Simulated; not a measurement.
A calculation on bcc Nb returned lattice constant a 3.310 Å, bulk modulus 169 GPa.

For reference: lattice constant a 3.294 Å (measured, static lattice: zero-point anharmonic expansion removed; as tabulated in Mejia-Rodriguez and Trickey (2018), arXiv:1807.09216); bulk modulus 173 GPa (measured, 0 K value with the zero-point phonon effect removed; as tabulated in Mejia-Rodriguez and Trickey (2018), arXiv:1807.09216).

**Question.** Which level of theory produced these numbers?
A. PBE0
B. PBEsol
C. PBE
D. LDA

**Answer.** C, PBE

The others give: PBEsol 3.271 Å, 181 GPa; LDA 3.247 Å, 191 GPa; PBE0 3.301 Å, 197 GPa.

Unless a cell is named, each level is at its own relaxed cell (LDA 17.12, PBE 18.13, PBE0 17.98, PBEsol 17.51 Å³/atom).

The program's density-functional and Hartree–Fock values are scalar-relativistic unless marked +SOC, with PAW data made under PBE.
